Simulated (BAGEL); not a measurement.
**AlCl (aluminium monochloride): B3LYP/6-31G(d) (density fitting with qzvpp-jkfit, spherical functions)**

What is the energy change on altering one bond length of AlCl (aluminium monochloride) at B3LYP/6-31G* (density fitting with qzvpp-jkfit, spherical functions)? 

Program for the calculation: BAGEL 1.2.2.

3 further runs of the same task are left out: 3 set aside as unsound or not needed.

**What is known from experiment.**

For the free AlCl molecule, ultraviolet absorption in laser-ablated gas cooled by helium puts the A¹Π(v′=0) ← X¹Σ⁺(v=0) Q branch of Al³⁵Cl, a peak of overlapping lines, at 38237.4877 ± 0.0005 cm⁻¹ [1]. Laser-induced fluorescence in a cryogenic buffer-gas beam used the same Q transitions, at a nominal wavelength of 261.5 nm [2]. A Dunham fit to the absorption data, which cover only the 0–0 and 1–1 bands, gives a minimum-to-minimum energy Tₑ of 38253.22 ± 0.02 cm⁻¹ [1]. The Q-branch peak lies about 16 cm⁻¹ below this, chiefly because the zero-point energy is smaller in the A state.

For the A state, the fit gives harmonic frequencies ωₑ of 452.54 ± 0.05 cm⁻¹ (Al³⁵Cl) and 447.19 ± 0.05 cm⁻¹ (Al³⁷Cl) [1]; anharmonicity puts the fundamentals about 11 cm⁻¹ lower. The rotational constants Bₑ are 0.24535 ± 0.00002 and 0.23958 ± 0.00002 cm⁻¹, respectively [1]. The equilibrium bond length is reported as 2.1220 Å [1], but Bₑ implies a bond about 0.002 Å longer, so the third decimal is doubtful.

For the a³Π₁ state, two experimental Tₑ values quoted from earlier work are 24593.84 and 24855.46 cm⁻¹ [1]. Their difference is close to the zero-point energy of the triplet state, so the higher value may refer to its v=0 level, counted from the ground-state minimum, rather than to its own minimum. The same two experiments give a³Π₁–a³Π₀ splittings of 65.84 and 62.36 cm⁻¹, and a³Π₂–a³Π₁ splittings of 64.16 and 64.29 cm⁻¹ [1]; the spread is thus much larger for the lower interval.

Sources

[1] "Spectroscopy on the $A^1\Pi \leftarrow X^1\Sigma^+$ Transition of Buffer-Gas Cooled AlCl" (2021, arXiv:2105.01211)
[2] "Low Duty Cycle Pulsed UV Technique for Spectroscopy of Aluminum Monochloride" (2024, arXiv:2406.03483)

The runs below aren't set against these values.

## (1) The system as given

The species is AlCl (2 atoms), meant as a singlet with charge 0. SMILES: `[Al][Cl]`. Geometry: the measured bond length.

Bond lengths: Al1–Cl2 2.130 Å.

## (2) A single-point energy at B3LYP/6-31G(d) (density fitting with qzvpp-jkfit, spherical functions)

Input file input.json:

```json
{ "bagel": [

{
  "title": "molecule",
  "basis": "6-31gs.json",
  "df_basis": "qzvpp-jkfit",
  "angstrom": true,
  "geometry": [
    { "atom": "Al", "xyz": [    0.000000,    0.000000,    0.000000 ] },
    { "atom": "Cl", "xyz": [    0.000000,    0.000000,    2.130113 ] }
  ]
},
{ "title": "ks", "xc_func": "b3lyp" },
{ "title": "print", "file": "orbitals.molden", "orbitals": true }

]}
```

The basis set 6-31G* is read from a file made from the Basis Set Exchange's data (not shown).

The run is started by

```
$ BAGEL_NUM_THREADS=1 BAGEL input.json > input.out
```

The log of the run:

```text
* using 1 threads per process

  ===============================================================
  ===============================================================

  *** Geometry ***

  { "atom" : "Al", "xyz" : [      0.000000,      0.000000,      0.000000 ] },
  { "atom" : "Cl", "xyz" : [      0.000000,      0.000000,      4.025330 ] },

  Number of auxiliary basis functions:      256

  Since a DF basis is specified, we compute 2- and 3-index integrals:
    o Being stored without compression. Storage requirement is 0.003 GB

  Number of basis functions:       36
  Number of electrons      :       30

    * METHOD: MOLECULE                             0.05

  *** Kohn-Sham DFT ***

    * Removing 1867 points whose weight is below 1.00e-10
    * Grid points: 27945

  === Nuclear Repulsion ===
    54.9023284483

       - DIIS with orbital gradients will be used.

  === KS iteration (b3lyp / 6-31gs.json) ===
      0       -694.32410623          0.10610060           0.05
      1       -687.65258083          0.16486236           0.04
      2       -637.13329759          0.29153665           0.04
      3       -700.69989383          0.07260249           0.04
      4       -702.62363744          0.01379981           0.04
      5       -702.63853051          0.01508960           0.04
      6       -702.67871539          0.00347964           0.04
      7       -702.68201283          0.00054595           0.04
      8       -702.68205443          0.00003454           0.04
      9       -702.68205460          0.00000578           0.04
     10       -702.68205460          0.00000175           0.04
     11       -702.68205461          0.00000021           0.04
     12       -702.68205461          0.00000007           0.04
     13       -702.68205461          0.00000001           0.04
    * SCF iteration converged.

    * Permanent dipole moment:
           (    0.000000,     0.000000,     0.619334) a.u.

    * METHOD: KS                                   0.62

    * METHOD: PRINT                                0.00

  ===============================================================
```

It took 0.81 s on 1 thread of Arm Neoverse V1, shared host.

## (3) The distorted shape at the same level

Input file calc.json:

```json
{ "bagel": [

{
  "title": "molecule",
  "basis": "6-31gs.json",
  "df_basis": "qzvpp-jkfit",
  "angstrom": true,
  "geometry": [
    { "atom": "Al", "xyz": [       0.000000,       0.000000,      -1.065087 ] },
    { "atom": "Cl", "xyz": [       0.000000,       0.000000,       2.130113 ] }
  ]
},

{ "title": "ks", "xc_func": "b3lyp" },

{ "title": "print", "file": "orbitals.molden", "orbitals": true }

]}
```

The basis set 6-31G* is read from a file made from the Basis Set Exchange's data (not shown).

The run is started by

```
$ BAGEL_NUM_THREADS=1 BAGEL calc.json > calc.out
```

The log of the run:

```text
* using 1 threads per process

  ===============================================================
  ===============================================================

  *** Geometry ***

  { "atom" : "Al", "xyz" : [      0.000000,      0.000000,     -2.012723 ] },
  { "atom" : "Cl", "xyz" : [      0.000000,      0.000000,      4.025330 ] },

  Number of auxiliary basis functions:      256

  Since a DF basis is specified, we compute 2- and 3-index integrals:
    o Being stored without compression. Storage requirement is 0.003 GB

  Number of basis functions:       36
  Number of electrons      :       30

    * METHOD: MOLECULE                             0.05

  *** Kohn-Sham DFT ***

    * Removing 1328 points whose weight is below 1.00e-10
    * Grid points: 28484

  === Nuclear Repulsion ===
    36.6012029163

       - DIIS with orbital gradients will be used.

  === KS iteration (b3lyp / 6-31gs.json) ===
      0       -693.81699203          0.08072131           0.05
      1       -686.10495495          0.11009634           0.04
      2       -629.02808956          0.13257544           0.04
      3       -695.82959434          0.12824039           0.04
      4       -702.31052992          0.03207380           0.04
      5       -702.48249506          0.01683497           0.04
      6       -702.49230996          0.01685593           0.04
      7       -702.53592684          0.01408702           0.04
      8       -702.60746004          0.00387574           0.04
      9       -702.61169405          0.00148069           0.04
     10       -702.61221504          0.00020700           0.04
     11       -702.61222406          0.00006939           0.04
     12       -702.61222536          0.00001066           0.04
     13       -702.61222539          0.00000071           0.04
     14       -702.61222539          0.00000006           0.04
     15       -702.61222539          0.00000000           0.04
    * SCF iteration converged.

    * Permanent dipole moment:
           (   -0.000000,     0.000000,     3.169002) a.u.

    * METHOD: KS                                   0.71

    * METHOD: PRINT                                0.00

  ===============================================================
```

Run time: 0.91 s. Hardware: 1 thread of Arm Neoverse V1, shared host; peak memory 0.09 GiB.

## (4) Results

Level: B3LYP/6-31G* (density fitting with qzvpp-jkfit, spherical functions).

```
                                                           quantity          value
                                          first shape: total energy  -702.68205 Eh
                                         first shape: dipole moment         1.57 D
                                           first shape: HOMO energy       -6.83 eV
                                           first shape: LUMO energy       -1.79 eV
                                         first shape: HOMO–LUMO gap        5.04 eV
                                      distorted shape: total energy  -702.61223 Eh
                                     distorted shape: dipole moment         8.05 D
                                       distorted shape: HOMO energy       -6.28 eV
                                       distorted shape: LUMO energy       -3.23 eV
                                     distorted shape: HOMO–LUMO gap        3.05 eV
energy change with the Al1–Cl2 bond stretched from 2.130 to 3.195 Å       1.900 eV
```

With the Al1–Cl2 bond stretched from 2.130 to 3.195 Å the energy rises by 1.90 eV (44 kcal/mol). The first shape isn't relaxed at this level, so the change isn't measured from a minimum.
